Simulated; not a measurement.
# Al₂H+ (singlet): one geometry, many settings, part 2 of 2

Gaussian basis; the settings change from run to run.

## (7) CISDT/def2-SVP

The input, in.yaml:

```yaml
crystal:
  periodic: [false, false, false]
  atoms:
    - {symbol: Al, position_ang: [0.000000, 0.000000, 0.352569]}
    - {symbol: Al, position_ang: [0.000000, 0.000000, -2.324369]}
    - {symbol: H, position_ang: [0.000000, 0.000000, 1.971799]}
basis:
  gaussian: {orbitals: def2-SVP}
total_charge: 1
correlation: {active_space: {ras: {orbitals: [3, 0, 28], electrons: 6, max_holes: 3, max_particles: 3}, fixed_orbitals: true}}
```

Launch:

```bash
dft run in.yaml --threads 1 --pin off --events-out ev --progress --plain --max-ram 2393MiB
```

The program printed:

```text
Functional definition: HF
  name "HF"
  cite "Fock, Z. Phys. 61, 126 (1930) doi:10.1007/BF01340294"
  parent pbe
  exchange = exact_x
  correlation = 0
369 factors; integrals over basis functions are off by at most 1.1e-3 eV
mean field evaluation 1: about -13169.0093 eV, gradient 8.4e0 eV
mean field evaluation 2: about -13169.0111 eV, gradient 8.4e0 eV
mean field evaluation 4: about -13169.6279 eV, gradient 7.2e-1 eV
mean field evaluation 8: about -13169.6341 eV, gradient 6.9e-6 eV
mean field -13169.63412370 eV, -483.9751273473 hartree, gradient 1.9e-6 eV, S^2 0.000000; 0 other end points of the search recorded, 0 dependent functions left out
reference -13169.63412370 eV, -483.9751273473 hartree; 13, 13 occupied and 28, 28 virtual orbitals, 369 factors
state -13172.58151600 eV, -484.0834420164 hartree
Total energy: -13172.58151600 eV, -484.0834420164 hartree
```

Run time: 1.4 s. Hardware: 1 thread of AMD EPYC, shared host.

From the report: 55,477 determinants.

## (8) CCSDT on UHF/6-31G

The input, in.yaml:

```yaml
crystal:
  periodic: [false, false, false]
  atoms:
    - {symbol: Al, position_ang: [0.000000, 0.000000, 0.352569]}
    - {symbol: Al, position_ang: [0.000000, 0.000000, -2.324369]}
    - {symbol: H, position_ang: [0.000000, 0.000000, 1.971799]}
basis:
  gaussian: {orbitals: 6-31G}
total_charge: 1
magnetization: {spin_polarized: true, initial_magnetization: 0}
correlation: {method: ccsdt, electrons: outside_noble_gas}
output: {forces: true}
```

Launched as before.

The program printed:

```text
Functional definition: HF
  name "HF"
  cite "Fock, Z. Phys. 61, 126 (1930) doi:10.1007/BF01340294"
  parent pbe
  exchange = exact_x
  correlation = 0
539 factors; integrals over basis functions are off by at most 1.4e-7 eV
mean field evaluation 1: about -13172.3197 eV, gradient 5.5e0 eV
mean field evaluation 2: about -13172.3192 eV, gradient 5.5e0 eV
mean field evaluation 4: about -13172.8549 eV, gradient 4.0e-1 eV
mean field evaluation 8: about -13172.8583 eV, gradient 8.9e-5 eV
mean field evaluation 16: about -13172.8783 eV, gradient 5.7e-4 eV
mean field evaluation 32: about -13172.3197 eV, gradient 5.5e0 eV
mean field evaluation 64: about -13171.4203 eV, gradient 1.3e-3 eV
mean field evaluation 96: about -13171.4196 eV, gradient 9.0e-2 eV
mean field evaluation 128: about -13171.4185 eV, gradient 1.2e-1 eV
mean field -13172.87826559 eV, -484.0943473627 hartree, gradient 8.2e-6 eV, S^2 0.224067; 6 other end points of the search recorded, 0 dependent functions left out
determinant -13172.87826559 eV, -484.0943473627 hartree, with singles and doubles -13174.97497349 eV, -484.1713999571 hartree
determinant -13171.42034228 eV, -484.0407696696 hartree, with singles and doubles -13173.35712450 eV, -484.1119451030 hartree
determinant -13172.85827120 eV, -484.0936125825 hartree, with singles and doubles -13174.99393544 eV, -484.1720967958 hartree
determinant -13172.87826559 eV, -484.0943473627 hartree, with singles and doubles -13174.99814224 eV, -484.1722513930 hartree
determinant -13172.85827120 eV, -484.0936125825 hartree, with singles and doubles -13175.00085765 eV, -484.1723511823 hartree
10 core orbitals not correlated: weight in the atoms' cores, before any rotation towards them, 1.000 or more for the frozen orbitals, at most 0.000 for the correlated occupied ones
reference -13172.85827120 eV, -484.0936125825 hartree; 3, 3 occupied and 15, 15 virtual orbitals, 539 factors
second order -1.36487131 eV of doubles, -0.00000000 eV of singles
cycle   1  -1.82039279 eV  change   -4.6e-1 eV  update   8.5e-2
cycle   2  -2.15596461 eV  change   -3.4e-1 eV  update   4.3e-2
cycle   3  -2.17114973 eV  change   -1.5e-2 eV  update   1.1e-2
cycle   4  -2.17764638 eV  change   -6.5e-3 eV  update   4.7e-3
cycle   5  -2.18064606 eV  change   -3.0e-3 eV  update   2.2e-3
cycle   6  -2.17934160 eV  change    1.3e-3 eV  update   8.2e-4
cycle   7  -2.17963157 eV  change   -2.9e-4 eV  update   4.2e-4
cycle   8  -2.18002301 eV  change   -3.9e-4 eV  update   2.2e-4
cycle   9  -2.17984634 eV  change    1.8e-4 eV  update   1.0e-4
cycle  10  -2.17977100 eV  change    7.5e-5 eV  update   4.0e-5
cycle  11  -2.17975759 eV  change    1.3e-5 eV  update   1.5e-5
cycle  12  -2.17977050 eV  change   -1.3e-5 eV  update   5.6e-6
cycle  13  -2.17977266 eV  change   -2.2e-6 eV  update   1.6e-6
cycle  14  -2.17977201 eV  change    6.5e-7 eV  update   6.8e-7
cycle  15  -2.17977180 eV  change    2.1e-7 eV  update   2.5e-7
the calculation of the forces begins
Total energy: -13175.03804300 eV, -484.1737177188 hartree
Atom 0 at     0.000000     0.000000     0.352569 Å, force    -0.000000     0.000000     1.629201 eV/Å
Atom 1 at     0.000000     0.000000    -2.324369 Å, force     0.000000    -0.000000    -1.914007 eV/Å
Atom 2 at     0.000000     0.000000     1.971799 Å, force    -0.000000    -0.000000     0.284806 eV/Å
Dipole moment:     0.000000     0.000000    -0.109236 e Å
```

Run time: 6 s. Hardware: 1 thread of AMD EPYC, shared host.

From the report: ⟨S²⟩ of the determinant 0.000 (pure singlet: 0.00); correlation -2.1798 eV; T1 0.019; largest double amplitude 0.10.

## (9) MP2 on UHF/def2-SVP

in.yaml, as its differences from that of step 8:

```diff
@@ -7,6 +7,6 @@
 basis:
-  gaussian: {orbitals: 6-31G}
+  gaussian: {orbitals: def2-SVP}
 total_charge: 1
 magnetization: {spin_polarized: true, initial_magnetization: 0}
-correlation: {method: ccsdt, electrons: outside_noble_gas}
-output: {forces: true}
+correlation: {method: mp2, electrons: outside_noble_gas}
+accuracy: high
```

Launched as before.

The program printed:

```text
Functional definition: HF
  name "HF"
  cite "Fock, Z. Phys. 61, 126 (1930) doi:10.1007/BF01340294"
  parent pbe
  exchange = exact_x
  correlation = 0
672 factors; integrals over basis functions are off by at most 3.7e-9 eV
mean field evaluation 1: about -13169.0103 eV, gradient 6.0e0 eV
mean field evaluation 2: about -13169.0113 eV, gradient 6.0e0 eV
mean field evaluation 4: about -13169.6280 eV, gradient 5.1e-1 eV
mean field evaluation 8: about -13169.6341 eV, gradient 2.3e-7 eV
mean field evaluation 16: about -13169.6719 eV, gradient 3.8e-2 eV
mean field evaluation 32: about -13169.6263 eV, gradient 1.4e0 eV
mean field -13169.67216468 eV, -483.9765253276 hartree, gradient 3.0e-8 eV, S^2 0.320032; 4 other end points of the search recorded, 0 dependent functions left out
10 core orbitals not correlated: weight in the atoms' cores, before any rotation towards them, 1.000 or more for the frozen orbitals, at most 0.000 for the correlated occupied ones
reference -13169.67216468 eV, -483.9765253276 hartree; 3, 3 occupied and 28, 28 virtual orbitals, 672 factors
second order -2.02326807 eV of doubles, -0.00000000 eV of singles
Total energy: -13171.69543275 eV, -484.0508790578 hartree
```

Wall time 1.7 s (1 thread of AMD EPYC, shared host).

From the report: ⟨S²⟩ of the determinant 0.320 (pure singlet: 0.00).

## (10) BCCD(T) on UHF/aug-cc-pVDZ

in.yaml, as its differences from that of step 9:

```diff
@@ -7,6 +7,6 @@
 basis:
-  gaussian: {orbitals: def2-SVP}
+  gaussian: {orbitals: aug-cc-pVDZ}
 total_charge: 1
 magnetization: {spin_polarized: true, initial_magnetization: 0}
-correlation: {method: mp2, electrons: outside_noble_gas}
-accuracy: high
+correlation: {method: bccd_t, electrons: valence}
+scf: {omitted_lower_state_checks: [cluster_reference]}
```

Launched as before.

The program printed:

```text
Functional definition: HF
  name "HF"
  cite "Fock, Z. Phys. 61, 126 (1930) doi:10.1007/BF01340294"
  parent pbe
  exchange = exact_x
  correlation = 0
these checks for a lower state are left out or cut short: cluster_reference
629 factors; integrals over basis functions are off by at most 6.5e-4 eV
mean field evaluation 1: about -13173.4105 eV, gradient 6.3e0 eV
mean field evaluation 2: about -13173.4104 eV, gradient 6.3e0 eV
mean field evaluation 4: about -13174.1337 eV, gradient 5.9e-1 eV
mean field evaluation 8: about -13174.1428 eV, gradient 2.3e-4 eV
mean field evaluation 16: about -13174.1932 eV, gradient 5.3e-4 eV
mean field evaluation 32: about -13174.1749 eV, gradient 4.9e-1 eV
mean field -13174.19322919 eV, -484.1426713838 hartree, gradient 2.6e-6 eV, S^2 0.371137; 4 other end points of the search recorded, 0 dependent functions left out
10 core orbitals not correlated: weight in the atoms' cores, before any rotation towards them, 1.000 or more for the frozen orbitals, at most 0.000 for the correlated occupied ones
reference -13174.19322919 eV, -484.1426713838 hartree; 3, 3 occupied and 50, 50 virtual orbitals, 629 factors
second order -2.07122419 eV of doubles, -0.00000000 eV of singles
cycle   1  -2.63966198 eV  change   -5.7e-1 eV  update   8.7e-2
cycle   2  -2.96586454 eV  change   -3.3e-1 eV  update   5.6e-2
cycle   3  -3.07944997 eV  change   -1.1e-1 eV  update   4.1e-2
cycle   4  -3.14655653 eV  change   -6.7e-2 eV  update   2.9e-2
cycle   5  -3.15826211 eV  change   -1.2e-2 eV  update   2.0e-2
cycle   6  -3.14491581 eV  change    1.3e-2 eV  update   1.1e-2
cycle   7  -3.15548396 eV  change   -1.1e-2 eV  update   4.8e-3
cycle   8  -3.14226454 eV  change    1.3e-2 eV  update   2.9e-3
cycle   9  -3.14564659 eV  change   -3.4e-3 eV  update   1.3e-3
cycle  10  -3.14331940 eV  change    2.3e-3 eV  update   5.7e-4
cycle  11  -3.14434985 eV  change   -1.0e-3 eV  update   2.7e-4
cycle  12  -3.14429675 eV  change    5.3e-5 eV  update   1.1e-4
cycle  13  -3.14430169 eV  change   -4.9e-6 eV  update   5.5e-5
cycle  14  -3.14426560 eV  change    3.6e-5 eV  update   2.6e-5
cycle  15  -3.14426887 eV  change   -3.3e-6 eV  update   1.2e-5
cycle  16  -3.14427531 eV  change   -6.4e-6 eV  update   6.3e-6
perturbative correction -0.07312547 eV, -0.0026873115 hartree
Total energy: -13177.41062997 eV, -484.2609086815 hartree
Checks for a lower state left out: cluster_reference
```

It took 5.5 s on 1 thread of AMD EPYC, shared host.

From the report: ⟨S²⟩ of the determinant 0.371 (pure singlet: 0.00); correlation -3.2174 eV; largest double amplitude 0.07.

## (11) All runs side by side

```tsv
level	correlated	functions	energy (eV)	time
CASCI(2,7)/6-31G		28	-13173.1116	0.31 s
BCCD on UHF/def2-SVP (relativity set)	valence	41	-13194.2979	6.5 s
MP2 on RHF/def2-SVPD	outside noble gas	56	-13171.9990	0.83 s
MP2 on UHF/6-31++G**	valence	52	-13175.3952	2.1 s
CCSD/def2-mTZVP (on PBE0 orbitals)	valence	47	-13176.6639	3.7 s
CISDT/def2-SVP	valence	41	-13172.5815	1.4 s
CCSDT on UHF/6-31G	outside noble gas	28	-13175.0380	6 s
MP2 on UHF/def2-SVP	outside noble gas	41	-13171.6954	1.7 s
BCCD(T) on UHF/aug-cc-pVDZ	valence	63	-13177.4106	5.5 s
```

## (12) Outcome

This closing draws on all 2 parts.

| quantity | value |
| --- | --- |
| runs | 9 |
| quickest | CASCI(2,7)/6-31G, 0.31 s |
| slowest | BCCD on UHF/def2-SVP (relativity set), 6.5 s |

Total energies in different bases, with other cores or another treatment of relativity can't be set against each other. BCCD on UHF/def2-SVP (relativity set) took 21 times as long as CASCI(2,7)/6-31G; the jobs differ in more than the method.
